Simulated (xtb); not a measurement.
xtb input (GFN2-xTB):

```bash
xtb mol.xyz --gfn 2 --sp --chrg 1 --uhf 1
```
mol.xyz:
```
2

N     -0.00000000    -0.00000000    -0.54544247
N      0.00000000     0.00000000     0.54544247
```

Output:

```
-----------------------------------------------------------
     |                   =====================                   |
     |                           x T B                           |
     |                   =====================                   |
     |                         S. Grimme                         |
     |          Mulliken Center for Theoretical Chemistry        |
     |                    University of Bonn                     |
      -----------------------------------------------------------

   xtb is free software: you can redistribute it and/or modify it under
   the terms of the GNU Lesser General Public License as published by
   the Free Software Foundation, either version 3 of the License, or
   (at your option) any later version.

   xtb is distributed in the hope that it will be useful,
   but WITHOUT ANY WARRANTY; without even the implied warranty of
   MERCHANTABILITY or FITNESS FOR A PARTICULAR PURPOSE.  See the
   GNU Lesser General Public License for more details.

   Cite this work as:
   * C. Bannwarth, E. Caldeweyher, S. Ehlert, A. Hansen, P. Pracht,
     J. Seibert, S. Spicher, S. Grimme, WIREs Comput. Mol. Sci., 2020, 11,
     e01493. DOI: 10.1002/wcms.1493

   for GFN2-xTB:
   * C. Bannwarth, S. Ehlert and S. Grimme., J. Chem. Theory Comput., 2019,
     15, 1652-1671. DOI: 10.1021/acs.jctc.8b01176
   for GFN1-xTB:
   * S. Grimme, C. Bannwarth, P. Shushkov, J. Chem. Theory Comput., 2017,
     13, 1989-2009. DOI: 10.1021/acs.jctc.7b00118
   for GFN0-xTB:
   * P. Pracht, E. Caldeweyher, S. Ehlert, S. Grimme, ChemRxiv, 2019, preprint.
     DOI: 10.26434/chemrxiv.8326202.v1
   for GFN-FF:
   * S. Spicher and S. Grimme, Angew. Chem. Int. Ed., 2020, 59, 15665-15673.
     DOI: 10.1002/anie.202004239

   for ALPB and GBSA implicit solvation:
   * S. Ehlert, M. Stahn, S. Spicher, S. Grimme, J. Chem. Theory Comput.,
     2021, 17, 4250-4261. DOI: 10.1021/acs.jctc.1c00471

   for ddCOSMO and CPCM-X implicit solvation:
   * M. Stahn, S. Ehlert, S. Grimme, J. Phys. Chem. A,
     2023, XX, XXXX-XXXX. DOI: 10.1021/acs.jpca.3c04382

   for DFT-D4:
   * E. Caldeweyher, C. Bannwarth and S. Grimme, J. Chem. Phys., 2017,
     147, 034112. DOI: 10.1063/1.4993215
   * E. Caldeweyher, S. Ehlert, A. Hansen, H. Neugebauer, S. Spicher,
     C. Bannwarth and S. Grimme, J. Chem. Phys., 2019, 150, 154122.
     DOI: 10.1063/1.5090222
   * E. Caldeweyher, J.-M. Mewes, S. Ehlert and S. Grimme, Phys. Chem. Chem. Phys.
     2020, 22, 8499-8512. DOI: 10.1039/D0CP00502A

   for sTDA-xTB:
   * S. Grimme and C. Bannwarth, J. Chem. Phys., 2016, 145, 054103.
     DOI: 10.1063/1.4959605

   in the mass-spec context:
   * V. Asgeirsson, C. Bauer and S. Grimme, Chem. Sci., 2017, 8, 4879.
     DOI: 10.1039/c7sc00601b
   * J. Koopman and S. Grimme, ACS Omega 2019, 4, 12, 15120-15133.
     DOI: 10.1021/acsomega.9b02011

   for metadynamics refer to:
   * S. Grimme, J. Chem. Theory Comput., 2019, 155, 2847-2862
     DOI: 10.1021/acs.jctc.9b00143

   for SPH calculations refer to:
   * S. Spicher and S. Grimme, J. Chem. Theory Comput., 2021, 17, 1701-1714
     DOI: 10.1021/acs.jctc.0c01306

   for ONIOM refer to:
   * C. Plett, A. Katbashev, S. Ehlert, S. Grimme, M. Bursch,
     Phys. Chem. Chem. Phys., 2023, 25, 17860-17868. DOI: 10.1039/D3CP02178E

   for DIPRO refer to:
   * J. Kohn, N. Gildemeister, S. Grimme, D. Fazzi, A. Hansen,
     J. Chem. Phys., 2023, just accepted.

   for PTB refer to:
   * S. Grimme, M. Mueller, A. Hansen, J. Chem. Phys., 2023, 158, 124111.
     DOI: 10.1063/5.0137838

   with help from (in alphabetical order)
   P. Atkinson, C. Bannwarth, F. Bohle, G. Brandenburg, E. Caldeweyher
   M. Checinski, S. Dohm, S. Ehlert, S. Ehrlich, I. Gerasimov, C. Hölzer
   A. Katbashev, J. Kohn, J. Koopman, C. Lavigne, S. Lehtola, F. März, M. Müller,
   F. Musil, H. Neugebauer, J. Pisarek, C. Plett, P. Pracht, F. Pultar,
   J. Seibert, P. Shushkov, S. Spicher, M. Stahn, M. Steiner, T. Strunk,
   J. Stückrath, T. Rose, and J. Unsleber

   ID    Z sym.   atoms
    1    7 N      1, 2

           -------------------------------------------------
          |                Calculation Setup                |
           -------------------------------------------------

           -------------------------------------------------
          |                 G F N 2 - x T B                 |
           -------------------------------------------------

        Reference                      10.1021/acs.jctc.8b01176
      * Hamiltonian:
        H0-scaling (s, p, d)           1.850000    2.230000    2.230000
        zeta-weighting                 0.500000
      * Dispersion:
        s8                             2.700000
        a1                             0.520000
        a2                             5.000000
        s9                             5.000000
      * Repulsion:
        kExp                           1.500000    1.000000
        rExp                           1.000000
      * Coulomb:
        alpha                          2.000000
        third order                    shell-resolved
        anisotropic                    true
        a3                             3.000000
        a5                             4.000000
        cn-shift                       1.200000
        cn-exp                         4.000000
        max-rad                        5.000000

          ...................................................
          :                      SETUP                      :
          :.................................................:
          :  # basis functions                   8          :
          :  # atomic orbitals                   8          :
          :  # shells                            4          :
          :  # electrons                         9          :
          :  max. iterations                   250          :
          :  Hamiltonian                  GFN2-xTB          :
          :  restarted?                      false          :
          :  GBSA solvation                  false          :
          :  PC potential                    false          :
          :  electronic temp.          300.0000000     K    :
          :  accuracy                    1.0000000          :
          :  -> integral cutoff          0.2500000E+02      :
          :  -> integral neglect         0.1000000E-07      :
          :  -> SCF convergence          0.1000000E-05 Eh   :
          :  -> wf. convergence          0.1000000E-03 e    :
          :  Broyden damping             0.4000000          :
          :  net charge                          1          :
          :  unpaired electrons                  1          :
          ...................................................

 iter      E             dE          RMSdq      gap      omega  full diag
   1     -5.1880940 -0.518809E+01  0.942E+00    5.22       0.0  T
   2     -5.1917645 -0.367056E-02  0.521E+00    4.96       1.0  T
   3     -5.1936460 -0.188147E-02  0.838E-01    4.66       1.0  T
   4     -5.1936502 -0.418980E-05  0.161E-01    4.71       1.0  T
   5     -5.1936510 -0.788309E-06  0.132E-02    4.70       5.3  T
   6     -5.1936510 -0.582942E-08  0.383E-03    4.70      18.5  T
   7     -5.1936510 -0.422151E-09  0.838E-07    4.70   84382.5  T
   8     -5.1936510  0.266454E-14  0.804E-10    4.70  100000.0  T

   *** convergence criteria satisfied after 8 iterations ***

         #    Occupation            Energy/Eh            Energy/eV
      -------------------------------------------------------------
         1        2.0000           -1.1098974             -30.2018
         2        2.0000           -0.9854884             -26.8165
         3        2.0000           -0.9747326             -26.5238
         4        2.0000           -0.9747326             -26.5238
         5        1.0000           -0.8726652             -23.7464 (HOMO)
         6                         -0.6999694             -19.0471 (LUMO)
         7                         -0.6999694             -19.0471
         8                          0.4048228              11.0158
      -------------------------------------------------------------
                  HL-Gap            0.1726958 Eh            4.6993 eV
             Fermi-level           -0.8550081 Eh          -23.2660 eV

 SCC (total)                   0 d,  0 h,  0 min,  0.002 sec
 SCC setup                      ...        0 min,  0.000 sec (  5.176%)
 Dispersion                     ...        0 min,  0.000 sec (  1.390%)
 classical contributions        ...        0 min,  0.000 sec (  0.692%)
 integral evaluation            ...        0 min,  0.000 sec ( 11.310%)
 iterations                     ...        0 min,  0.001 sec ( 62.747%)
 molecular gradient             ...        0 min,  0.000 sec ( 12.661%)
 printout                       ...        0 min,  0.000 sec (  5.538%)

         :::::::::::::::::::::::::::::::::::::::::::::::::::::
         ::                     SUMMARY                     ::
         :::::::::::::::::::::::::::::::::::::::::::::::::::::
         :: total energy              -5.102045285354 Eh    ::
         :: gradient norm              0.095454695895 Eh/a0 ::
         :: HOMO-LUMO gap              4.699291729257 eV    ::
         ::.................................................::
         :: SCC energy                -5.193650972874 Eh    ::
         :: -> isotropic ES            0.214896278936 Eh    ::
         :: -> anisotropic ES         -0.021392411945 Eh    ::
         :: -> anisotropic XC          0.028517443800 Eh    ::
         :: -> dispersion             -0.000168495722 Eh    ::
         :: repulsion energy           0.091605687520 Eh    ::
         :: add. restraining           0.000000000000 Eh    ::
         :: total charge               1.000000000000 e     ::
         :::::::::::::::::::::::::::::::::::::::::::::::::::::

           -------------------------------------------------
          |                Property Printout                |
           -------------------------------------------------

    * Orbital Energies and Occupations

         #    Occupation            Energy/Eh            Energy/eV
      -------------------------------------------------------------
         1        2.0000           -1.1098974             -30.2018
         2        2.0000           -0.9854884             -26.8165
         3        2.0000           -0.9747326             -26.5238
         4        2.0000           -0.9747326             -26.5238
         5        1.0000           -0.8726652             -23.7464 (HOMO)
         6                         -0.6999694             -19.0471 (LUMO)
         7                         -0.6999694             -19.0471
         8                          0.4048228              11.0158
      -------------------------------------------------------------
                  HL-Gap            0.1726958 Eh            4.6993 eV
             Fermi-level           -0.8550081 Eh          -23.2660 eV

     #   Z          covCN         q      C6AA      α(0)
     1   7 N        0.981     0.500    13.800     5.344
     2   7 N        0.981     0.500    13.800     5.344

 Mol. C6AA /au·bohr⁶  :         55.198423
 Mol. C8AA /au·bohr⁸  :       1217.721559
 Mol. α(0) /au        :         10.688573

Wiberg/Mayer (AO) data.
largest (>0.10) Wiberg bond orders for each atom

 ---------------------------------------------------------------------------
     #   Z sym  total        # sym  WBO       # sym  WBO       # sym  WBO
 ---------------------------------------------------------------------------
     1   7 N    3.347 --     2 N    3.347
     2   7 N    3.347 --     1 N    3.347
 ---------------------------------------------------------------------------

Topologies differ in total number of bonds
Writing topology from bond orders to xtbtopo.mol

molecular dipole:
                 x           y           z       tot (Debye)
Note: The following floating-point exceptions are signalling: IEEE_DENORMAL
normal termination of xtb
 q only:        0.000       0.000       0.000
   full:        0.000       0.000       0.000       0.000
molecular quadrupole (traceless):
                xx          xy          yy          xz          yz          zz
 q only:       -0.531       0.000      -0.531       0.000       0.000       1.062
  q+dip:       -1.114       0.000      -1.114       0.000       0.000       2.228
   full:       -0.500      -0.000      -0.500       0.000       0.000       1.001

           -------------------------------------------------
          | TOTAL ENERGY               -5.102045285354 Eh   |
          | GRADIENT NORM               0.095454695895 Eh/α |
          | HOMO-LUMO GAP               4.699291729257 eV   |
           -------------------------------------------------

------------------------------------------------------------------------
------------------------------------------------------------------------
 total:
 SCF:
```
